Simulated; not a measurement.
# CHAlN (doublet): PBE, BLYP, r2SCAN, B97M-V, PBE0, B3LYP, wB97M-V, B2PLYP over vertical spin and charge gaps, def2-QZVPP, part 2 of 3

Gaussian basis; def2-QZVPP, all electrons in the functionals, frozen cores in the correlation of double hybrids and RPA. The steps go on from the part before.

**14. B97M-V, charge 0, doublet**

File in.yaml:

```yaml
crystal:
  periodic: [false, false, false]
  atoms:
    - {symbol: Al, position_ang: [0.000000, 0.105264, 1.006952]}
    - {symbol: C, position_ang: [0.000000, 0.485411, -1.119862]}
    - {symbol: N, position_ang: [0.000000, -0.696891, -0.832779]}
    - {symbol: H, position_ang: [0.000000, 1.082252, -2.038110]}
basis:
  gaussian: {orbitals: "def2-QZVPP.json"}
magnetization: {spin_polarized: true, initial_magnetization: 1}
hamiltonian: {xc: {name: B97M-V}}
```

Started as:

```bash
$ dft run in.yaml --threads 1 --pin off --events-out ev --progress --plain --max-ram 2393MiB
```

What it wrote, cut to the lines that bear on the results:

```text
Functional definition: B97M-V
  name "B97M-V"
  cite "Mardirossian & Head-Gordon, J. Chem. Phys. 142, 074111 (2015) doi:10.1063/1.4907719"
  cite "Becke, J. Chem. Phys. 107, 8554 (1997) doi:10.1063/1.475007"
  cite "Vydrov & Van Voorhis, J. Chem. Phys. 133, 244103 (2010) doi:10.1063/1.3521275"
  # Of w^i u^j: cxij and so on, Table III.
[...]
  gx(w, u) = cx00 + cx01*u + cx02*u^2 + (cx10 + cx11*u)*w
[...]
  gos(w, u) = cos00 + cos01*u + cos03*u^3 + cos10*w + cos32*w^3*u^2
[...]
      + integral(e_c_pw_mod_opposite_spin*gos(b97_w_opposite, b97_u_opposite)) + vv10(b, c)
750 factors; their error is unknown
[...]
mean field -9137.64406785 eV, -335.8022257760 hartree, gradient 3.7e-5 eV, S^2 0.754707; 0 other end points of the search recorded, 0 dependent functions left out
reference -9137.64412665 eV, -335.8022279369 hartree; 14, 13 occupied and 200, 201 virtual orbitals, 750 factors
Total energy: -9137.64412665 eV, -335.8022279369 hartree
```

Run time: 27 s. Hardware: 1 thread of Arm Neoverse V2, shared host; peak memory 0.49 GiB.

From the report: ⟨S²⟩ of the determinant 0.755 (pure doublet: 0.75).

**15. B97M-V, charge 0, quartet**

in.yaml: that of step 14 with these lines changed.

```diff
@@ -9,3 +9,3 @@
   gaussian: {orbitals: "def2-QZVPP.json"}
-magnetization: {spin_polarized: true, initial_magnetization: 1}
+magnetization: {spin_polarized: true, initial_magnetization: 3}
 hamiltonian: {xc: {name: B97M-V}}
```

Same command.

What it wrote, cut to the lines that bear on the results:

```text
Functional definition: B97M-V
  name "B97M-V"
  cite "Mardirossian & Head-Gordon, J. Chem. Phys. 142, 074111 (2015) doi:10.1063/1.4907719"
  cite "Becke, J. Chem. Phys. 107, 8554 (1997) doi:10.1063/1.475007"
  cite "Vydrov & Van Voorhis, J. Chem. Phys. 133, 244103 (2010) doi:10.1063/1.3521275"
  # Of w^i u^j: cxij and so on, Table III.
[...]
  gx(w, u) = cx00 + cx01*u + cx02*u^2 + (cx10 + cx11*u)*w
[...]
  gos(w, u) = cos00 + cos01*u + cos03*u^3 + cos10*w + cos32*w^3*u^2
[...]
      + integral(e_c_pw_mod_opposite_spin*gos(b97_w_opposite, b97_u_opposite)) + vv10(b, c)
750 factors; their error is unknown
[...]
mean field -9134.83716058 eV, -335.6990738363 hartree, gradient 6.4e-5 eV, S^2 3.753938; 4 other end points of the search recorded, 0 dependent functions left out
reference -9134.83723092 eV, -335.6990764212 hartree; 15, 12 occupied and 199, 202 virtual orbitals, 750 factors
Total energy: -9134.83723092 eV, -335.6990764212 hartree
```

Wall time 78 s (1 thread of Arm Neoverse V2, shared host); peak memory 0.6 GiB.

From the report: ⟨S²⟩ of the determinant 3.754 (pure quartet: 3.75).

From charge 0, doublet: +2.807 eV.

**16. B97M-V, charge 1, singlet**

in.yaml: that of step 15 with these lines changed.

```diff
@@ -9,3 +9,4 @@
   gaussian: {orbitals: "def2-QZVPP.json"}
-magnetization: {spin_polarized: true, initial_magnetization: 3}
+total_charge: 1
+magnetization: {spin_polarized: true, initial_magnetization: 0}
 hamiltonian: {xc: {name: B97M-V}}
```

Same command.

What it wrote, cut to the lines that bear on the results:

```text
Functional definition: B97M-V
  name "B97M-V"
  cite "Mardirossian & Head-Gordon, J. Chem. Phys. 142, 074111 (2015) doi:10.1063/1.4907719"
  cite "Becke, J. Chem. Phys. 107, 8554 (1997) doi:10.1063/1.475007"
  cite "Vydrov & Van Voorhis, J. Chem. Phys. 133, 244103 (2010) doi:10.1063/1.3521275"
  # Of w^i u^j: cxij and so on, Table III.
[...]
  gx(w, u) = cx00 + cx01*u + cx02*u^2 + (cx10 + cx11*u)*w
[...]
  gos(w, u) = cos00 + cos01*u + cos03*u^3 + cos10*w + cos32*w^3*u^2
[...]
      + integral(e_c_pw_mod_opposite_spin*gos(b97_w_opposite, b97_u_opposite)) + vv10(b, c)
750 factors; their error is unknown
[...]
mean field -9129.60980149 eV, -335.5069719329 hartree, gradient 3.0e-5 eV, S^2 0.436139; 5 other end points of the search recorded, 0 dependent functions left out
reference -9129.60985758 eV, -335.5069739942 hartree; 13, 13 occupied and 201, 201 virtual orbitals, 750 factors
Total energy: -9129.60985758 eV, -335.5069739942 hartree
```

Run time: 93 s. Hardware: 1 thread of Arm Neoverse V2, shared host; peak memory 0.62 GiB.

From the report: ⟨S²⟩ of the determinant 0.436 (pure singlet: 0.00).

From charge 0, doublet: +8.034 eV.

**17. B97M-V, charge 1, triplet**

in.yaml: that of step 16 with these lines changed.

```diff
@@ -10,3 +10,3 @@
 total_charge: 1
-magnetization: {spin_polarized: true, initial_magnetization: 0}
+magnetization: {spin_polarized: true, initial_magnetization: 2}
 hamiltonian: {xc: {name: B97M-V}}
```

Same command.

What it wrote, cut to the lines that bear on the results:

```text
Functional definition: B97M-V
  name "B97M-V"
  cite "Mardirossian & Head-Gordon, J. Chem. Phys. 142, 074111 (2015) doi:10.1063/1.4907719"
  cite "Becke, J. Chem. Phys. 107, 8554 (1997) doi:10.1063/1.475007"
  cite "Vydrov & Van Voorhis, J. Chem. Phys. 133, 244103 (2010) doi:10.1063/1.3521275"
  # Of w^i u^j: cxij and so on, Table III.
[...]
  gx(w, u) = cx00 + cx01*u + cx02*u^2 + (cx10 + cx11*u)*w
[...]
  gos(w, u) = cos00 + cos01*u + cos03*u^3 + cos10*w + cos32*w^3*u^2
[...]
      + integral(e_c_pw_mod_opposite_spin*gos(b97_w_opposite, b97_u_opposite)) + vv10(b, c)
750 factors; their error is unknown
[...]
mean field -9129.07266284 eV, -335.4872324516 hartree, gradient 5.6e-5 eV, S^2 2.003908; 2 other end points of the search recorded, 0 dependent functions left out
reference -9129.07272702 eV, -335.4872348101 hartree; 14, 12 occupied and 200, 202 virtual orbitals, 750 factors
Total energy: -9129.07272702 eV, -335.4872348101 hartree
```

It took 50 s on 1 thread of Arm Neoverse V2, shared host; peak memory 0.52 GiB.

From the report: ⟨S²⟩ of the determinant 2.004 (pure triplet: 2.00).

From charge 0, doublet: +8.571 eV.

**18. PBE0, charge 0, doublet**

in.yaml: that of step 17 with these lines changed.

```diff
@@ -9,4 +9,4 @@
   gaussian: {orbitals: "def2-QZVPP.json"}
-total_charge: 1
-magnetization: {spin_polarized: true, initial_magnetization: 2}
-hamiltonian: {xc: {name: B97M-V}}
+magnetization: {spin_polarized: true, initial_magnetization: 1}
+hamiltonian: {xc: {name: PBE0}}
+output: {orbitals: {seedname: orbitals}}
```

Same command.

What it wrote, cut to the lines that bear on the results:

```text
Functional definition: PBE0
  name "PBE0"
  cite "Adamo & Barone, J. Chem. Phys. 110, 6158 (1999) doi:10.1063/1.478522"
  cite "Perdew, Burke & Ernzerhof, Phys. Rev. Lett. 77, 3865 (1996) doi:10.1103/PhysRevLett.77.3865"
  parent pbe
[...]
805 factors; their error is unknown
[...]
mean field -9133.37739415 eV, -335.6454284095 hartree, gradient 5.3e-5 eV, S^2 0.755623; 1 other end points of the search recorded, 0 dependent functions left out
reference -9133.37742418 eV, -335.6454295130 hartree; 14, 13 occupied and 200, 201 virtual orbitals, 805 factors
Total energy: -9133.37742418 eV, -335.6454295130 hartree
```

Wall time 10 s (1 thread of Arm Neoverse V2, shared host); peak memory 0.42 GiB.

From the report: ⟨S²⟩ of the determinant 0.756 (pure doublet: 0.75).

**19. PBE0, charge 0, quartet**

in.yaml: that of step 18 with these lines changed.

```diff
@@ -9,3 +9,3 @@
   gaussian: {orbitals: "def2-QZVPP.json"}
-magnetization: {spin_polarized: true, initial_magnetization: 1}
+magnetization: {spin_polarized: true, initial_magnetization: 3}
 hamiltonian: {xc: {name: PBE0}}
```

Same command.

What it wrote, cut to the lines that bear on the results:

```text
Functional definition: PBE0
  name "PBE0"
  cite "Adamo & Barone, J. Chem. Phys. 110, 6158 (1999) doi:10.1063/1.478522"
  cite "Perdew, Burke & Ernzerhof, Phys. Rev. Lett. 77, 3865 (1996) doi:10.1103/PhysRevLett.77.3865"
  parent pbe
[...]
805 factors; their error is unknown
[...]
mean field -9130.86664266 eV, -335.5531599941 hartree, gradient 4.3e-5 eV, S^2 3.753900; 1 other end points of the search recorded, 0 dependent functions left out
reference -9130.86668084 eV, -335.5531613970 hartree; 15, 12 occupied and 199, 202 virtual orbitals, 805 factors
Total energy: -9130.86668084 eV, -335.5531613970 hartree
```

Run time: 11 s. Hardware: 1 thread of Arm Neoverse V2, shared host; peak memory 0.42 GiB.

From the report: ⟨S²⟩ of the determinant 3.754 (pure quartet: 3.75).

From charge 0, doublet: +2.511 eV.

**20. PBE0, charge 1, singlet**

in.yaml: that of step 19 with these lines changed.

```diff
@@ -9,3 +9,4 @@
   gaussian: {orbitals: "def2-QZVPP.json"}
-magnetization: {spin_polarized: true, initial_magnetization: 3}
+total_charge: 1
+magnetization: {spin_polarized: true, initial_magnetization: 0}
 hamiltonian: {xc: {name: PBE0}}
```

Same command.

What it wrote, cut to the lines that bear on the results:

```text
Functional definition: PBE0
  name "PBE0"
  cite "Adamo & Barone, J. Chem. Phys. 110, 6158 (1999) doi:10.1063/1.478522"
  cite "Perdew, Burke & Ernzerhof, Phys. Rev. Lett. 77, 3865 (1996) doi:10.1103/PhysRevLett.77.3865"
  parent pbe
[...]
805 factors; their error is unknown
[...]
mean field -9125.26743799 eV, -335.3473930178 hartree, gradient 2.0e-5 eV, S^2 0.473386; 6 other end points of the search recorded, 0 dependent functions left out
reference -9125.26746654 eV, -335.3473940670 hartree; 13, 13 occupied and 201, 201 virtual orbitals, 805 factors
Total energy: -9125.26746654 eV, -335.3473940670 hartree
```

It took 27 s on 1 thread of Arm Neoverse V2, shared host; peak memory 0.46 GiB.

From the report: ⟨S²⟩ of the determinant 0.473 (pure singlet: 0.00).

From charge 0, doublet: +8.110 eV.

**21. PBE0, charge 1, triplet**

in.yaml: that of step 20 with these lines changed.

```diff
@@ -10,3 +10,3 @@
 total_charge: 1
-magnetization: {spin_polarized: true, initial_magnetization: 0}
+magnetization: {spin_polarized: true, initial_magnetization: 2}
 hamiltonian: {xc: {name: PBE0}}
```

Same command.

What it wrote, cut to the lines that bear on the results:

```text
Functional definition: PBE0
  name "PBE0"
  cite "Adamo & Barone, J. Chem. Phys. 110, 6158 (1999) doi:10.1063/1.478522"
  cite "Perdew, Burke & Ernzerhof, Phys. Rev. Lett. 77, 3865 (1996) doi:10.1103/PhysRevLett.77.3865"
  parent pbe
[...]
805 factors; their error is unknown
[...]
mean field -9124.84354003 eV, -335.3318150549 hartree, gradient 4.4e-5 eV, S^2 2.005142; 2 other end points of the search recorded, 0 dependent functions left out
reference -9124.84357300 eV, -335.3318162667 hartree; 14, 12 occupied and 200, 202 virtual orbitals, 805 factors
Total energy: -9124.84357300 eV, -335.3318162667 hartree
```

Run time: 20 s. Hardware: 1 thread of Arm Neoverse V2, shared host; peak memory 0.47 GiB.

From the report: ⟨S²⟩ of the determinant 2.005 (pure triplet: 2.00).

From charge 0, doublet: +8.534 eV.

**22. B3LYP, charge 0, doublet**

in.yaml: that of step 21 with these lines changed.

```diff
@@ -9,5 +9,3 @@
   gaussian: {orbitals: "def2-QZVPP.json"}
-total_charge: 1
-magnetization: {spin_polarized: true, initial_magnetization: 2}
-hamiltonian: {xc: {name: PBE0}}
-output: {orbitals: {seedname: orbitals}}
+magnetization: {spin_polarized: true, initial_magnetization: 1}
+hamiltonian: {xc: {name: B3LYP}}
```

The command is unchanged.

What it wrote, cut to the lines that bear on the results:

```text
Functional definition: B3LYP
  name "B3LYP"
  cite "Stephens, Devlin, Chabalowski & Frisch, J. Phys. Chem. 98, 11623 (1994) doi:10.1021/j100096a001"
  cite "Becke, Phys. Rev. A 38, 3098 (1988) doi:10.1103/PhysRevA.38.3098"
  cite "Lee, Yang & Parr, Phys. Rev. B 37, 785 (1988) doi:10.1103/PhysRevB.37.785"
  cite "Vosko, Wilk & Nusair, Can. J. Phys. 58, 1200 (1980) doi:10.1139/p80-159"
[...]
786 factors; their error is unknown
[...]
mean field -9140.23895609 eV, -335.8975861599 hartree, gradient 3.2e-5 eV, S^2 0.754186; 0 other end points of the search recorded, 0 dependent functions left out
reference -9140.23916842 eV, -335.8975939626 hartree; 14, 13 occupied and 200, 201 virtual orbitals, 786 factors
Total energy: -9140.23916842 eV, -335.8975939626 hartree
```

It took 9.5 s on 1 thread of Arm Neoverse V2, shared host; peak memory 0.41 GiB.

From the report: ⟨S²⟩ of the determinant 0.754 (pure doublet: 0.75).

**23. B3LYP, charge 0, quartet**

in.yaml: that of step 22 with these lines changed.

```diff
@@ -9,3 +9,3 @@
   gaussian: {orbitals: "def2-QZVPP.json"}
-magnetization: {spin_polarized: true, initial_magnetization: 1}
+magnetization: {spin_polarized: true, initial_magnetization: 3}
 hamiltonian: {xc: {name: B3LYP}}
```

Same command.

What it wrote, cut to the lines that bear on the results:

```text
Functional definition: B3LYP
  name "B3LYP"
  cite "Stephens, Devlin, Chabalowski & Frisch, J. Phys. Chem. 98, 11623 (1994) doi:10.1021/j100096a001"
  cite "Becke, Phys. Rev. A 38, 3098 (1988) doi:10.1103/PhysRevA.38.3098"
  cite "Lee, Yang & Parr, Phys. Rev. B 37, 785 (1988) doi:10.1103/PhysRevB.37.785"
  cite "Vosko, Wilk & Nusair, Can. J. Phys. 58, 1200 (1980) doi:10.1139/p80-159"
[...]
786 factors; their error is unknown
[...]
mean field -9137.45992486 eV, -335.7954586459 hartree, gradient 2.2e-5 eV, S^2 3.753650; 1 other end points of the search recorded, 0 dependent functions left out
reference -9137.46014603 eV, -335.7954667738 hartree; 15, 12 occupied and 199, 202 virtual orbitals, 786 factors
Total energy: -9137.46014603 eV, -335.7954667738 hartree
```

It took 10 s on 1 thread of Arm Neoverse V2, shared host; peak memory 0.42 GiB.

From the report: ⟨S²⟩ of the determinant 3.754 (pure quartet: 3.75).

From charge 0, doublet: +2.779 eV.

**24. B3LYP, charge 1, singlet**

in.yaml: that of step 23 with these lines changed.

```diff
@@ -9,3 +9,4 @@
   gaussian: {orbitals: "def2-QZVPP.json"}
-magnetization: {spin_polarized: true, initial_magnetization: 3}
+total_charge: 1
+magnetization: {spin_polarized: true, initial_magnetization: 0}
 hamiltonian: {xc: {name: B3LYP}}
```

The command is unchanged.

What it wrote, cut to the lines that bear on the results:

```text
Functional definition: B3LYP
  name "B3LYP"
  cite "Stephens, Devlin, Chabalowski & Frisch, J. Phys. Chem. 98, 11623 (1994) doi:10.1021/j100096a001"
  cite "Becke, Phys. Rev. A 38, 3098 (1988) doi:10.1103/PhysRevA.38.3098"
  cite "Lee, Yang & Parr, Phys. Rev. B 37, 785 (1988) doi:10.1103/PhysRevB.37.785"
  cite "Vosko, Wilk & Nusair, Can. J. Phys. 58, 1200 (1980) doi:10.1139/p80-159"
[...]
786 factors; their error is unknown
[...]
mean field -9132.12761632 eV, -335.5994999215 hartree, gradient 5.9e-5 eV, S^2 0.370880; 6 other end points of the search recorded, 0 dependent functions left out
reference -9132.12782154 eV, -335.5995074629 hartree; 13, 13 occupied and 201, 201 virtual orbitals, 786 factors
Total energy: -9132.12782154 eV, -335.5995074629 hartree
```

It took 29 s on 1 thread of Arm Neoverse V2, shared host; peak memory 0.46 GiB.

From the report: ⟨S²⟩ of the determinant 0.371 (pure singlet: 0.00).

From charge 0, doublet: +8.111 eV.

**25. B3LYP, charge 1, triplet**

in.yaml: that of step 24 with these lines changed.

```diff
@@ -10,3 +10,3 @@
 total_charge: 1
-magnetization: {spin_polarized: true, initial_magnetization: 0}
+magnetization: {spin_polarized: true, initial_magnetization: 2}
 hamiltonian: {xc: {name: B3LYP}}
```

The command is unchanged.

What it wrote, cut to the lines that bear on the results:

```text
Functional definition: B3LYP
  name "B3LYP"
  cite "Stephens, Devlin, Chabalowski & Frisch, J. Phys. Chem. 98, 11623 (1994) doi:10.1021/j100096a001"
  cite "Becke, Phys. Rev. A 38, 3098 (1988) doi:10.1103/PhysRevA.38.3098"
  cite "Lee, Yang & Parr, Phys. Rev. B 37, 785 (1988) doi:10.1103/PhysRevB.37.785"
  cite "Vosko, Wilk & Nusair, Can. J. Phys. 58, 1200 (1980) doi:10.1139/p80-159"
[...]
786 factors; their error is unknown
[...]
mean field -9131.55339583 eV, -335.5783977076 hartree, gradient 2.6e-5 eV, S^2 2.004492; 2 other end points of the search recorded, 0 dependent functions left out
reference -9131.55361565 eV, -335.5784057856 hartree; 14, 12 occupied and 200, 202 virtual orbitals, 786 factors
Total energy: -9131.55361565 eV, -335.5784057856 hartree
```

It took 20 s on 1 thread of Arm Neoverse V2, shared host; peak memory 0.46 GiB.

From the report: ⟨S²⟩ of the determinant 2.004 (pure triplet: 2.00).

From charge 0, doublet: +8.686 eV.

(Part 2 of 3 ends here.)
